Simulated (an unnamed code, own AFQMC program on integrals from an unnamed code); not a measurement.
# Si2H2 (singlet): AFQMC on the coupled-cluster ladder at distance Si1–Si2 = 1.975 Å, cc-pVDZ

Aim: compute Si2H2 (singlet) with auxiliary-field quantum Monte Carlo on the same integrals as coupled cluster, and set the energies side by side.

Method: cc-pVDZ, frozen cores; program: unnamed code, Gaussian basis, and an in-house AFQMC program on its integrals; all values are calculated.

Plan: PBE (unrestricted); r2SCAN (unrestricted); PBE0 (unrestricted); B3LYP (unrestricted); wB97M-V (unrestricted); B2PLYP (unrestricted); CCSD(T) on RHF; CCSDT(Q) on RHF; Phaseless AFQMC, CISD trial on RHF; Phaseless AFQMC, single-determinant trial on RHF; Free-projection AFQMC, CISD trial on RHF; UHF; CCSD(T) on UHF; CCSDT(Q) on UHF; Phaseless AFQMC, CISD trial on UHF; Phaseless AFQMC, single-determinant trial on UHF; Free-projection AFQMC, CISD trial on UHF.

3 further runs of the same task are left out: 3 that didn't finish.

## (1) The geometry

The geometry derives from a PBE0/def2-TZVP stationary point (not a proven minimum). One bond is set to the value named and the two fragments are kept rigid.

4 atoms, charge 0, spin multiplicity 1.

Atoms are counted from 1 here; the program's logs count them from 0.

Bond lengths: Si1–Si2 1.975 Å, Si1–H3 1.488 Å, Si1–H4 1.488 Å. Angles: Si2–Si1–H3 123.8°, Si2–Si1–H4 123.8°, H3–Si1–H4 112.4°.

## (2) PBE (unrestricted)

in.yaml

```yaml
crystal:
  periodic: [false, false, false]
  atoms:
    - {symbol: Si, position_ang: [0.000000, 0.000000, 0.924602]}
    - {symbol: Si, position_ang: [0.000000, 0.000000, -1.050398]}
    - {symbol: H, position_ang: [0.000000, 1.236053, 1.752594]}
    - {symbol: H, position_ang: [0.000000, -1.236053, 1.752594]}
basis:
  gaussian: {orbitals: cc-pVDZ}
magnetization: {spin_polarized: true, initial_magnetization: 0}
hamiltonian: {xc: {name: PBE}}
output: {orbitals: {seedname: orbitals}}
```

On the command line:

```
> dft run in.yaml --threads 1 --pin off --events-out ev --progress --plain --max-ram 1382MiB
```

The log of the run:

```text
Functional definition: PBE
  name "PBE"
  cite "Perdew, Burke & Ernzerhof, Phys. Rev. Lett. 77, 3865 (1996) doi:10.1103/PhysRevLett.77.3865"
  parent pbe
  parameter kappa = 0.804
  parameter beta = 0.06672455060314922
  exchange = pbe_x(kappa = kappa, mu = beta*pi^2/3)
  correlation = pbe_c(beta = beta)
454 factors; integrals over basis functions are off by at most 1.3e-3 eV
mean field evaluation 1: about -15774.8532 eV, gradient 1.0e1 eV
mean field evaluation 2: about -15773.5530 eV, gradient 1.5e1 eV
mean field evaluation 4: about -15775.8676 eV, gradient 1.1e0 eV
mean field evaluation 8: about -15775.8766 eV, gradient 2.8e-3 eV
mean field evaluation 16: about -15775.8766 eV, gradient 1.7e-6 eV
mean field evaluation 32: about -15775.6011 eV, gradient 3.6e0 eV
mean field -15775.87655583 eV, -579.7527701534 hartree, gradient 1.4e-6 eV, S^2 0.000000; 5 other end points of the search recorded, 0 dependent functions left out
reference -15775.87658362 eV, -579.7527711749 hartree; 15, 15 occupied and 31, 31 virtual orbitals, 454 factors
Total energy: -15775.87658362 eV, -579.7527711749 hartree
```

It took 1.9 s on 1 thread of Intel Xeon Platinum 8488C (Sapphire Rapids), shared host.

From the report: ⟨S²⟩ of the determinant 0.000 (pure singlet: 0.00).

## (3) r2SCAN (unrestricted)

Changes to in.yaml since step 2:

```diff
@@ -10,3 +10,2 @@
 magnetization: {spin_polarized: true, initial_magnetization: 0}
-hamiltonian: {xc: {name: PBE}}
-output: {orbitals: {seedname: orbitals}}
+hamiltonian: {xc: {name: r2SCAN}}
```

Same command.

The log of the run, cut to the lines that bear on the results:

```text
Functional definition: r2SCAN
  name "r2SCAN"
  cite "Furness, Kaplan, Ning, Perdew & Sun, J. Phys. Chem. Lett. 11, 8208 (2020) doi:10.1021/acs.jpclett.0c02405"
  cite "Furness, Kaplan, Ning, Perdew & Sun, J. Phys. Chem. Lett. 11, 9248 (2020) doi:10.1021/acs.jpclett.0c03077"
  parent r2scan
[...]
454 factors; integrals over basis functions are off by at most 1.3e-3 eV
[...]
mean field -15782.40571139 eV, -579.9927121947 hartree, gradient 3.3e-6 eV, S^2 0.177949; 11 other end points of the search recorded, 0 dependent functions left out
reference -15782.40572050 eV, -579.9927125295 hartree; 15, 15 occupied and 31, 31 virtual orbitals, 454 factors
Total energy: -15782.40572050 eV, -579.9927125295 hartree
```

It took 11 s on 1 thread of Intel Xeon Platinum 8488C (Sapphire Rapids), shared host.

From the report: ⟨S²⟩ of the determinant 0.178 (pure singlet: 0.00).

## (4) PBE0 (unrestricted)

Changes to in.yaml since step 3:

```diff
@@ -10,2 +10,3 @@
 magnetization: {spin_polarized: true, initial_magnetization: 0}
-hamiltonian: {xc: {name: r2SCAN}}
+hamiltonian: {xc: {name: PBE0}}
+output: {orbitals: {seedname: orbitals}}
```

The command is unchanged.

The log of the run, cut to the lines that bear on the results:

```text
Functional definition: PBE0
  name "PBE0"
  cite "Adamo & Barone, J. Chem. Phys. 110, 6158 (1999) doi:10.1063/1.478522"
  cite "Perdew, Burke & Ernzerhof, Phys. Rev. Lett. 77, 3865 (1996) doi:10.1103/PhysRevLett.77.3865"
  parent pbe
[...]
454 factors; integrals over basis functions are off by at most 1.3e-3 eV
[...]
mean field -15777.35744144 eV, -579.8071916960 hartree, gradient 1.2e-6 eV, S^2 0.000000; 3 other end points of the search recorded, 0 dependent functions left out
reference -15777.35746223 eV, -579.8071924599 hartree; 15, 15 occupied and 31, 31 virtual orbitals, 454 factors
Total energy: -15777.35746223 eV, -579.8071924599 hartree
```

It took 1.8 s on 1 thread of Intel Xeon Platinum 8488C (Sapphire Rapids), shared host.

From the report: ⟨S²⟩ of the determinant 0.000 (pure singlet: 0.00).

## (5) B3LYP (unrestricted)

Changes to in.yaml since step 4:

```diff
@@ -10,3 +10,2 @@
 magnetization: {spin_polarized: true, initial_magnetization: 0}
-hamiltonian: {xc: {name: PBE0}}
-output: {orbitals: {seedname: orbitals}}
+hamiltonian: {xc: {name: B3LYP}}
```

Same command.

The log of the run, cut to the lines that bear on the results:

```text
Functional definition: B3LYP
  name "B3LYP"
  cite "Stephens, Devlin, Chabalowski & Frisch, J. Phys. Chem. 98, 11623 (1994) doi:10.1021/j100096a001"
  cite "Becke, Phys. Rev. A 38, 3098 (1988) doi:10.1103/PhysRevA.38.3098"
  cite "Lee, Yang & Parr, Phys. Rev. B 37, 785 (1988) doi:10.1103/PhysRevB.37.785"
  cite "Vosko, Wilk & Nusair, Can. J. Phys. 58, 1200 (1980) doi:10.1139/p80-159"
[...]
454 factors; integrals over basis functions are off by at most 1.3e-3 eV
[...]
mean field -15785.15884465 eV, -580.0938879760 hartree, gradient 6.7e-6 eV, S^2 0.000000; 2 other end points of the search recorded, 0 dependent functions left out
reference -15785.15904349 eV, -580.0938952830 hartree; 15, 15 occupied and 31, 31 virtual orbitals, 454 factors
Total energy: -15785.15904349 eV, -580.0938952830 hartree
```

It took 1.7 s on 1 thread of Intel Xeon Platinum 8488C (Sapphire Rapids), shared host.

From the report: ⟨S²⟩ of the determinant 0.000 (pure singlet: 0.00).

## (6) wB97M-V (unrestricted)

Changes to in.yaml since step 5:

```diff
@@ -10,2 +10,3 @@
 magnetization: {spin_polarized: true, initial_magnetization: 0}
-hamiltonian: {xc: {name: B3LYP}}
+hamiltonian: {xc: {name: wB97M-V}}
+output: {orbitals: {seedname: orbitals}}
```

The command is unchanged.

The log of the run, cut to the lines that bear on the results:

```text
Functional definition: wB97M-V
  name "wB97M-V"
  cite "Mardirossian & Head-Gordon, J. Chem. Phys. 144, 214110 (2016) doi:10.1063/1.4952647"
  cite "Becke, J. Chem. Phys. 107, 8554 (1997) doi:10.1063/1.475007"
  cite "Vydrov & Van Voorhis, J. Chem. Phys. 133, 244103 (2010) doi:10.1063/1.3521275"
  # Of w^i u^j: cxij and so on, Table III.
[...]
  gx(w, u) = 1 - cx + cx01*u + cx10*w
  gss(w, u) = css00 + css04*u^4 + css10*w + css20*w^2 + css43*w^4*u^3
  gos(w, u) = cos00 + cos10*w + (cos20 + cos21*u)*w^2 + (cos60 + cos61*u)*w^6
[...]
      + integral(e_c_pw_mod_opposite_spin*gos(b97_w_opposite, b97_u_opposite)) + vv10(b, c)
454 factors; integrals over basis functions are off by at most 1.3e-3 eV
166 factors; integrals over basis functions are off by at most 1.6e-5 eV
[...]
mean field -15782.87448882 eV, -580.0099394476 hartree, gradient 1.4e-5 eV, S^2 0.000000; 3 other end points of the search recorded, 0 dependent functions left out
reference -15782.87452219 eV, -580.0099406737 hartree; 15, 15 occupied and 31, 31 virtual orbitals, 454 factors
Total energy: -15782.87452219 eV, -580.0099406737 hartree
```

It took 4.7 s on 1 thread of Intel Xeon Platinum 8488C (Sapphire Rapids), shared host.

From the report: ⟨S²⟩ of the determinant 0.000 (pure singlet: 0.00).

## (7) B2PLYP (unrestricted)

Changes to in.yaml since step 6:

```diff
@@ -10,3 +10,3 @@
 magnetization: {spin_polarized: true, initial_magnetization: 0}
-hamiltonian: {xc: {name: wB97M-V}}
-output: {orbitals: {seedname: orbitals}}
+hamiltonian: {xc: {name: B2PLYP}}
+correlation: {electrons: outside_noble_gas}
```

Same command.

The log of the run, cut to the lines that bear on the results:

```text
Functional definition: B2PLYP
  name "B2PLYP"
  cite "Grimme, J. Chem. Phys. 124, 034108 (2006) doi:10.1063/1.2148954"
  cite "Becke, Phys. Rev. A 38, 3098 (1988) doi:10.1103/PhysRevA.38.3098"
  cite "Lee, Yang & Parr, Phys. Rev. B 37, 785 (1988) doi:10.1103/PhysRevB.37.785"
[...]
454 factors; integrals over basis functions are off by at most 1.3e-3 eV
[...]
mean field -15775.46300531 eV, -579.7375724523 hartree, gradient 3.4e-6 eV, S^2 0.000000; 6 other end points of the search recorded, 0 dependent functions left out
10 core orbitals not correlated: weight in the atoms' cores, before any rotation towards them, 1.000 or more for the frozen orbitals, at most 0.000 for the correlated occupied ones
reference -15775.46313138 eV, -579.7375770852 hartree; 5, 5 occupied and 31, 31 virtual orbitals, 454 factors
second order -5.93886755 eV of doubles, -0.00000000 eV of singles
Total energy: -15777.06662561 eV, -579.7965044115 hartree
```

It took 3.3 s on 1 thread of Intel Xeon Platinum 8488C (Sapphire Rapids), shared host.

From the report: ⟨S²⟩ of the determinant 0.000 (pure singlet: 0.00).

## (8) CCSD(T) on RHF

Changes to in.yaml since step 7:

```diff
@@ -9,4 +9,3 @@
   gaussian: {orbitals: cc-pVDZ}
-magnetization: {spin_polarized: true, initial_magnetization: 0}
-hamiltonian: {xc: {name: B2PLYP}}
-correlation: {electrons: outside_noble_gas}
+magnetization: {spin_polarized: false}
+correlation: {method: ccsd_t, electrons: outside_noble_gas, hamiltonian_folder: ham}
```

The command is unchanged.

The log of the run, cut to the lines that bear on the results:

```text
Functional definition: HF
  name "HF"
  cite "Fock, Z. Phys. 61, 126 (1930) doi:10.1007/BF01340294"
  parent pbe
[...]
454 factors; integrals over basis functions are off by at most 1.3e-3 eV
[...]
mean field -15752.63516008 eV, -578.8986646134 hartree, gradient 1.8e-6 eV, S^2 0.000000; 1 other end points of the search recorded, 0 dependent functions left out; unrestricted orbitals would lower it
determinant -15752.63516008 eV, -578.8986646134 hartree, with singles and doubles -15758.28586864 eV, -579.1063243228 hartree
determinant -15749.30023553 eV, -578.7761083966 hartree, with singles and doubles -15754.68177880 eV, -578.9738764640 hartree
10 core orbitals not correlated: weight in the atoms' cores, before any rotation towards them, 1.000 or more for the frozen orbitals, at most 0.000 for the correlated occupied ones
reference -15752.63516008 eV, -578.8986646134 hartree; 5, 5 occupied and 31, 31 virtual orbitals, 454 factors
second order -4.56705406 eV of doubles, -0.00000000 eV of singles
cycle   1  -5.65078112 eV  change   -7.3e-5 eV  update   6.9e-4
[...]
cycle   7  -5.65085890 eV  change    1.9e-6 eV  update   1.6e-6
perturbative correction -0.21098672 eV, -0.0077536188 hartree
Total energy: -15758.49700570 eV, -579.1140834666 hartree
```

Wall time 0.57 s (1 thread of Intel Xeon Platinum 8488C (Sapphire Rapids), shared host).

From the report: correlation -5.8618 eV; T1 0.019; largest double amplitude 0.12.

This run also writes the integrals to the folder ham.

## (9) CCSDT(Q) on RHF

Changes to in.yaml since step 8:

```diff
@@ -10,2 +10,2 @@
 magnetization: {spin_polarized: false}
-correlation: {method: ccsd_t, electrons: outside_noble_gas, hamiltonian_folder: ham}
+correlation: {method: ccsdt_q, electrons: outside_noble_gas}
```

Launched as before.

The log of the run, cut to the lines that bear on the results:

```text
Functional definition: HF
  name "HF"
  cite "Fock, Z. Phys. 61, 126 (1930) doi:10.1007/BF01340294"
  parent pbe
[...]
868 factors; integrals over basis functions are off by at most 2.2e-7 eV
[...]
mean field -15752.63520179 eV, -578.8986661460 hartree, gradient 1.8e-6 eV, S^2 0.000000; 1 other end points of the search recorded, 0 dependent functions left out; unrestricted orbitals would lower it
determinant -15752.63520179 eV, -578.8986661460 hartree, with singles and doubles -15758.28591094 eV, -579.1063258771 hartree
determinant -15749.30027070 eV, -578.7761096893 hartree, with singles and doubles -15754.68182877 eV, -578.9738783004 hartree
10 core orbitals not correlated: weight in the atoms' cores, before any rotation towards them, 1.000 or more for the frozen orbitals, at most 0.000 for the correlated occupied ones
reference -15752.63520179 eV, -578.8986661460 hartree; 5, 5 occupied and 31, 31 virtual orbitals, 868 factors
second order -4.56709590 eV of doubles, -0.00000000 eV of singles
cycle   1  -5.29455153 eV  change   -7.3e-1 eV  update   9.5e-2
[...]
cycle  18  -5.89819227 eV  change    4.2e-7 eV  update   6.6e-7
perturbative correction -0.01530216 eV, -0.0005623441 hartree
Total energy: -15758.54869622 eV, -579.1159830582 hartree
```

It took 3.1 s on 1 thread of Intel Xeon Platinum 8488C (Sapphire Rapids), shared host.

From the report: correlation -5.9135 eV; T1 0.021; largest double amplitude 0.14.

## (10) Phaseless AFQMC, CISD trial on RHF

It reads the integrals that the CCSD(T) run on this determinant wrote.

On the command line:

```
> afqmc ham --method phaseless --trial cisd --walkers 70 --populations 1 --least-time 40 --time-step 0.005 --steps-per-block 50 --equilibration-blocks 28 --max-blocks 300 --target-error 0.00038 --factor-cut 1e-05 --seed 4239 --release-times 0.24,0.51,0.99,1.62,2.4 --release-step 0.03 --release-every 4 --taylor-order 6
```

The log of the run:

```text
orbitals 36  electrons 5 5  factors 271 of 454
reference energy -578.89866461 Eh
CCSD correlation -0.20766491 Eh in 12 cycles, weight of the determinant in the CISD state 0.8466
energy of the start -579.106329 Eh
 block  time / (1/Eh)  mean weight  energy / Eh
     1     0.250  1.0011  -579.102753
     2     0.500  1.0005  -579.103182
     3     0.750  0.9981  -579.104298
     4     1.000  0.9985  -579.105999
     5     1.250  1.0002  -579.106330
     6     1.500  1.0008  -579.107230
     7     1.750  1.0007  -579.109719
     8     2.000  1.0002  -579.108713
     9     2.250  0.9998  -579.110951
    10     2.500  0.9988  -579.110006
    17     4.250  1.0003  -579.115519
    25     6.250  0.9997  -579.110589
    33     8.250  0.9988  -579.111095
    41    10.250  1.0009  -579.108621
    49    12.250  0.9986  -579.116106
    57    14.250  0.9987  -579.116733
    65    16.250  0.9988  -579.116887
    73    18.250  0.9998  -579.120503
    81    20.250  0.9986  -579.113771
    89    22.250  1.0018  -579.110965
    97    24.250  0.9995  -579.117700
   105    26.250  1.0008  -579.116393
   113    28.250  0.9997  -579.116338
   121    30.250  1.0018  -579.116814
   129    32.250  0.9995  -579.118630
   137    34.250  1.0005  -579.118908
   145    36.250  1.0003  -579.113420
   153    38.250  0.9998  -579.110763
   161    40.250  1.0006  -579.114013
   169    42.250  0.9982  -579.110989
   177    44.250  1.0012  -579.106117
   185    46.250  0.9994  -579.116503
   193    48.250  0.9999  -579.116144
   201    50.250  1.0000  -579.117945
   209    52.250  0.9993  -579.117540
   217    54.250  1.0024  -579.111114
   225    56.250  0.9999  -579.111266
   233    58.250  0.9984  -579.114527
   241    60.250  1.0013  -579.114152
   249    62.250  0.9989  -579.112002
   257    64.250  0.9974  -579.115535
   265    66.250  0.9994  -579.112918
   273    68.250  1.0014  -579.109839
   281    70.250  0.9987  -579.119025
   289    72.250  1.0002  -579.116319
   297    74.250  0.9990  -579.123331
   305    76.250  0.9999  -579.115483
   313    78.250  1.0005  -579.113450
   321    80.250  1.0017  -579.120134
blocks merged  error / Eh  count
     1  0.000234  300
     2  0.000296  150
     4  0.000360  75
     8  0.000446  37
    16  0.000507  18
    32  0.000427  9
released: time / (1/Eh)  energy / Eh  error  mean overlap
  0.24  -579.115365  0.000510  1.0029
  0.51  -579.115576  0.000476  0.9995
  0.99  -579.115248  0.000361  1.0036
  1.62  -579.115738  0.000395  1.0036
  2.40  -579.115631  0.000556  1.0133
energy -579.115344 +/- 0.000507 Eh
```

Hardware: 1 thread of Intel Xeon Platinum 8488C (Sapphire Rapids), shared host.

Energy -15758.5313 ± 0.0138 eV. Caveats: constraint bias not in the error.

## (11) Phaseless AFQMC, single-determinant trial on RHF

It reads the integrals that the CCSD(T) run on this determinant wrote.

On the command line:

```
> afqmc ham --method phaseless --trial hf --walkers 140 --populations 1 --least-time 40 --time-step 0.005 --steps-per-block 20 --equilibration-blocks 112 --max-blocks 600 --target-error 0.00114 --factor-cut 1e-05 --seed 3425 --taylor-order 6
```

The log of the run:

```text
orbitals 36  electrons 5 5  factors 271 of 454
reference energy -578.89866461 Eh
CCSD correlation -0.20766491 Eh in 12 cycles, weight of the determinant in the CISD state 0.8466
energy of the start -578.898665 Eh
 block  time / (1/Eh)  mean weight  energy / Eh
     1     0.100  1.0003  -578.927981
     2     0.200  0.9999  -578.952360
     3     0.300  1.0013  -578.973701
     4     0.400  1.0009  -578.994507
     5     0.500  1.0007  -579.006593
     6     0.600  1.0009  -579.025138
     7     0.700  1.0007  -579.035340
     8     0.800  0.9993  -579.039758
     9     0.900  0.9990  -579.046202
    10     1.000  1.0016  -579.055629
    18     1.800  1.0001  -579.080466
    35     3.500  1.0005  -579.125325
    52     5.200  1.0001  -579.116950
    69     6.900  0.9995  -579.121329
    86     8.600  1.0006  -579.122278
   103    10.300  1.0008  -579.103592
   120    12.000  0.9985  -579.094349
   137    13.700  0.9990  -579.086940
   154    15.400  0.9995  -579.121186
   171    17.100  1.0000  -579.137025
   188    18.800  0.9997  -579.116972
   205    20.500  1.0004  -579.119880
   222    22.200  0.9989  -579.117186
   239    23.900  1.0008  -579.122636
   256    25.600  1.0005  -579.113183
   273    27.300  1.0006  -579.105222
   290    29.000  1.0003  -579.111227
   307    30.700  1.0003  -579.113029
   324    32.400  0.9999  -579.114760
   341    34.100  1.0008  -579.118582
   358    35.800  1.0006  -579.139387
   375    37.500  0.9995  -579.116541
   392    39.200  1.0007  -579.106735
   409    40.900  0.9999  -579.122963
   426    42.600  0.9988  -579.090454
   443    44.300  1.0003  -579.109005
   460    46.000  1.0003  -579.118189
   477    47.700  0.9983  -579.104076
   494    49.400  1.0004  -579.167515
   511    51.100  1.0004  -579.153234
   528    52.800  1.0010  -579.112567
   545    54.500  1.0014  -579.134487
   562    56.200  0.9996  -579.099476
   579    57.900  0.9999  -579.106141
   596    59.600  1.0013  -579.123523
   613    61.300  1.0003  -579.115859
   630    63.000  1.0015  -579.112718
   647    64.700  0.9996  -579.109194
   664    66.400  1.0018  -579.089738
   681    68.100  1.0003  -579.124707
   698    69.800  1.0001  -579.119507
blocks merged  error / Eh  count
     1  0.000731  600
     2  0.000984  300
     4  0.001311  150
     8  0.001776  75
    16  0.002239  37
    32  0.002769  18
    64  0.002446  9
energy -579.116054 +/- 0.002769 Eh
```

Hardware: 1 thread of Intel Xeon Platinum 8488C (Sapphire Rapids), shared host.

Energy -15758.5506 ± 0.0753 eV. Caveats: constraint bias not in the error; error above the target.

## (12) Free-projection AFQMC, CISD trial on RHF

It reads the integrals that the CCSD(T) run on this determinant wrote.

On the command line:

```
> afqmc ham --method free --trial cisd --walkers 70 --time-step 0.03 --max-blocks 80 --target-error 0.00038 --factor-cut 1e-05 --seed 6539 --times 0,0.21,0.42,0.81,1.2,1.8,2.4,3 --taylor-order 8
```

The log of the run:

```text
orbitals 36  electrons 5 5  factors 271 of 454
reference energy -578.89866461 Eh
CCSD correlation -0.20766491 Eh in 12 cycles, weight of the determinant in the CISD state 0.8466
repeat  energy at the last time / Eh  error
    10  -579.116709  0.000974
    20  -579.114673  0.000748
    30  -579.114937  0.000683
    40  -579.114325  0.000574
    50  -579.114569  0.000525
    60  -579.114763  0.000492
    70  -579.114890  0.000442
    80  -579.115105  0.000425
time / (1/Eh)  energy / Eh  error  mean overlap
  0.00  -579.106470  0.000229  1.1839
  0.21  -579.109466  0.000224  1.1836
  0.42  -579.110967  0.000198  1.1961
  0.81  -579.113000  0.000220  1.1987
  1.20  -579.113913  0.000286  1.2095
  1.80  -579.114746  0.000313  1.2147
  2.40  -579.115135  0.000336  1.2152
  3.00  -579.115105  0.000425  1.2468
energy -579.115105 +/- 0.000425 Eh
```

Energy -15758.5248 ± 0.0116 eV. Caveats: remainder of the start not in the error.

(Continued in part 2 of 2.)
